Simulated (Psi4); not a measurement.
# CClF3 (SMILES FC(F)(F)Cl): HSE06/def2-SVPD

Aim: the energy change on altering one bond length of CClF3 at HSE06/def2-SVPD, from 2 runs. 

The results are computed with Psi4 1.11.

7 further runs of the same task are left out: 3 that didn't finish, 4 set aside as unsound or not needed.

**Measured values to compare with.**

NIST CCCBDB quotes, for the gas: dipole moment 0.5 D.

How close the calculation comes is told below.

### Step 1. The system as given

CClF3 has 5 atoms, charge 0, and is taken as a singlet. SMILES: `FC(F)(F)Cl`. Geometry: relaxed at PBE0-D4/def2-TZVP.

Bond lengths: F1–C2 1.322 Å, C2–F3 1.322 Å, C2–F4 1.322 Å, C2–Cl5 1.756 Å. Angles: F1–C2–F3 108.7°, F1–C2–F4 108.7°, F1–C2–Cl5 110.2°, F3–C2–F4 108.7°, F3–C2–Cl5 110.2°, F4–C2–Cl5 110.2°.

### Step 2. Energy and gradient at HSE06/def2-SVPD

input.inp

```
memory 1600 mb

molecule m {
  F      0.213700     0.019100     1.326100
  C     -0.002200    -0.082500     0.026100
  F     -1.249600    -0.474600    -0.167100
  F      0.811700    -0.999000    -0.468500
  Cl     0.276300     1.463300    -0.758000
  symmetry c1
}

set basis def2-SVPD
set reference rks
set puream true
set e_convergence 1e-09
set d_convergence 1e-08
set scf_type pk
set dft_radial_points 99
set dft_spherical_points 590

e_tot, wfn = gradient('hse06', return_wfn=True)
oeprop(wfn, 'WIBERG_LOWDIN_INDICES', 'MAYER_INDICES', 'DIPOLE')
```

Launch:

```
$ psi4 -i input.inp -o input.out -n 1
```

input.out:

```text
[...]
  Running in c1 symmetry.
[...]
  Nuclear repulsion =  251.228625177234051
[...]
  Multiplicity = 1
[...]
  Nalpha       = 25
  Nbeta        = 25
[...]
    Number of basis functions: 116
[...]
   @RKS iter   1:  -796.95898626821747    1.04507e-01   4.23854e-03 DIIS/ADIIS
[...]
   @RKS iter   9:  -797.03527815653263   -1.04478e-10   9.01402e-09 DIIS
[...]
    Orbital Energies [Eh]
    ---------------------
    Doubly Occupied:
       1A   -101.725485     2A    -24.841140     3A    -24.841131
       4A    -24.841116     5A    -10.547471     6A     -9.567363
       7A     -7.307491     8A     -7.296844     9A     -7.296844
      10A     -1.371749    11A     -1.272971    12A     -1.272950
      13A     -0.914218    14A     -0.728668    15A     -0.648234
      16A     -0.648227    17A     -0.611307    18A     -0.516225
      19A     -0.516224    20A     -0.480244    21A     -0.480236
      22A     -0.452936    23A     -0.438614    24A     -0.359223
      25A     -0.359221
[...]
  @RKS Final Energy:  -797.03527815653263
   => Energetics <=
    Nuclear Repulsion Energy =            251.2286251772340506
    One-Electron Energy =               -1602.3349589607821599
    Two-Electron Energy =                 603.7093116639318851
    DFT Exchange-Correlation Energy =     -49.6382560369164523
    Empirical Dispersion Energy =           0.0000000000000000
    VV10 Nonlocal Energy =                  0.0000000000000000
    Total Energy =                       -797.0352781565326268
[...]
  -Total Gradient:
     Atom            X                  Y                   Z
    ------   -----------------  -----------------  -----------------
       1       -0.000260748862    -0.000387610647    -0.001102127424
       2        0.000423697538     0.002221408629    -0.001102802273
       3        0.001120561842     0.000082983021     0.000329332084
       4       -0.000819329105     0.000566574316     0.000602151767
       5       -0.000454260889    -0.002476782282     0.001258116827
[...]
 Multipole Moments:
 ------------------------------------------------------------------------------------
     Multipole            Electronic (a.u.)      Nuclear  (a.u.)        Total (a.u.)
 ------------------------------------------------------------------------------------
 L = 1.  Multiply by 2.5417464519 to convert [e a0] to [Debye]
 Dipole X            :         -0.1305476            0.1522480            0.0217004
 Dipole Y            :         -0.7248043            0.8448433            0.1200391
 Dipole Z            :          0.3677171           -0.4285312           -0.0608141
 Magnitude           :                                                    0.1363035
[...]
```

It took 61 s on 1 thread of Intel Xeon Platinum 8375C at 2.90GHz (Ice Lake), shared host; peak memory 0.84 GiB.

### Step 3. The distorted shape: a single-point energy at HSE06/def2-SVPD

cclf3.xyz

```xyz
5
CClF3
F     -0.009092    -1.217498     1.953359
C     -0.224992    -1.319098     0.653359
F     -1.472392    -1.711198     0.460159
F      0.588908    -2.235598     0.158759
Cl     0.276300     1.463300    -0.758000
```

calc.py

```python
import psi4

psi4.set_memory('1600 MB')
psi4.set_num_threads(1)
psi4.set_output_file('run.log', False)

with open('cclf3.xyz') as f:
    atoms = ''.join(f.readlines()[2:])
mol = psi4.geometry('0 1\n' + atoms + 'symmetry c1\nno_reorient\nno_com')

psi4.set_options({
    'basis': 'def2-SVPD',
    'puream': True,
    'e_convergence': 1e-09,
    'd_convergence': 1e-08,
    'scf_type': 'pk',
    'dft_radial_points': 99,
    'dft_spherical_points': 590,
})

energy_value, wavefunction = psi4.energy("hse06", return_wfn=True)
psi4.oeprop(wavefunction, "DIPOLE", "QUADRUPOLE", "WIBERG_LOWDIN_INDICES", title="HSE06")
print(f'total energy {energy_value:.8f} hartree = {energy_value * 27.211386:.5f} eV')
for k, v in sorted(psi4.core.scalar_variables().items()):
    print(f'{k:45s} {v:18.10f}')
```

Launch:

```
$ python calc.py
```

run.log:

```text
[...]
  Running in c1 symmetry.
[...]
  Nuclear repulsion =  205.325109922870837
[...]
  Multiplicity = 1
[...]
  Nalpha       = 25
  Nbeta        = 25
[...]
    Number of basis functions: 116
[...]
   @RKS iter   1:  -796.62659670088749   -5.27871e-02   5.41176e-03 ADIIS/DIIS
[...]
   @RKS iter  15:  -796.89047532849861   -1.47793e-12   2.50811e-09 DIIS
[...]
    Orbital Energies [Eh]
    ---------------------
    Doubly Occupied:
       1A   -101.680738     2A    -24.899527     3A    -24.899517
       4A    -24.899507     5A    -10.592447     6A     -9.518263
       7A     -7.259275     8A     -7.247826     9A     -7.247826
      10A     -1.414903    11A     -1.319478    12A     -1.319458
      13A     -0.782688    14A     -0.777757    15A     -0.687921
      16A     -0.687914    17A     -0.640342    18A     -0.559768
      19A     -0.559766    20A     -0.521794    21A     -0.521785
      22A     -0.500642    23A     -0.324628    24A     -0.303930
      25A     -0.303930
[...]
  @RKS Final Energy:  -796.89047532849861
   => Energetics <=
    Nuclear Repulsion Energy =            205.3251099228708370
    One-Electron Energy =               -1510.0887591757759765
    Two-Electron Energy =                 557.3291258476201619
    DFT Exchange-Correlation Energy =     -49.4559519232135969
    Empirical Dispersion Energy =           0.0000000000000000
    VV10 Nonlocal Energy =                  0.0000000000000000
    Total Energy =                       -796.8904753284986100
[...]
 Multipole Moments:
 ------------------------------------------------------------------------------------
     Multipole            Electronic (a.u.)      Nuclear  (a.u.)        Total (a.u.)
 ------------------------------------------------------------------------------------
 L = 1.  Multiply by 2.5417464519 to convert [e a0] to [Debye]
 Dipole X            :          8.6398915           -8.8553247           -0.2154332
 Dipole Y            :         54.5832535          -55.7792993           -1.1960457
 Dipole Z            :        -26.1983333           26.8050980            0.6067647
 Magnitude           :                                                    1.3583447
 L = 2.  Multiply by 1.3450342976 to convert [e a0^2] to [Debye ang]
 Quadrupole XX       :       -111.6811391           86.5448940          -25.1362451
 Quadrupole XY       :        -69.7075268           69.9233960            0.2158693
[...]
```

On the terminal:

```text
total energy -796.89047533 hartree = -21684.49432 eV
CURRENT ENERGY                                   -796.8904753285
CURRENT REFERENCE ENERGY                         -796.8904753285
DD SOLVATION ENERGY                                 0.0000000000
DFT FUNCTIONAL TOTAL ENERGY                      -796.8904753285
DFT TOTAL ENERGY                                 -796.8904753285
DFT VV10 ENERGY                                     0.0000000000
DFT XC ENERGY                                     -49.4559519232
GRID ELECTRONS ALPHA                               24.9999998095
GRID ELECTRONS BETA                                24.9999998095
GRID ELECTRONS TOTAL                               49.9999996191
NUCLEAR REPULSION ENERGY                          205.3251099229
ONE-ELECTRON ENERGY                             -1510.0887591758
PCM POLARIZATION ENERGY                             0.0000000000
PE ENERGY                                           0.0000000000
SCF ITERATION ENERGY                             -796.8904753285
SCF ITERATIONS                                     15.0000000000
SCF TOTAL ENERGY                                 -796.8904753285
TWO-ELECTRON ENERGY                               557.3291258476
XC GRID RADIAL POINTS                              99.0000000000
XC GRID SPHERICAL POINTS                          590.0000000000
XC GRID TOTAL POINTS                           283814.0000000000
```

Wall time 53 s (1 thread of Intel Xeon Platinum 8375C at 2.90GHz (Ice Lake), shared host); peak memory 0.84 GiB.

### Step 4. Outcome

Level: HSE06/def2-SVPD.

```
                                                          quantity          value
                                         first shape: total energy  -797.03528 Eh
                                        first shape: dipole moment         0.35 D
                                          first shape: HOMO energy       -9.77 eV
                                          first shape: LUMO energy       -0.60 eV
                                        first shape: HOMO–LUMO gap        9.17 eV
                             first shape: largest force on an atom     0.145 eV/Å
                                     distorted shape: total energy  -796.89048 Eh
                                    distorted shape: dipole moment         3.45 D
                                      distorted shape: HOMO energy       -8.27 eV
                                      distorted shape: LUMO energy       -6.78 eV
                                    distorted shape: HOMO–LUMO gap        1.49 eV
energy change with the C2–Cl5 bond stretched from 1.756 to 3.160 Å       3.940 eV
```

In words: One bond (distorted shape) is far stretched, which a spin-restricted single reference describes badly; a broken-symmetry solution may lie lower. With the C2–Cl5 bond stretched from 1.756 to 3.160 Å the energy rises by 3.94 eV (380 kJ/mol). The first shape isn't relaxed at this level, so the change isn't measured from a minimum. A restricted reference can't describe the breaking bond well at this length. The measured dipole moment is 0.50 D (NIST CCCBDB); the computed value is 0.15 D (31 %) too low.
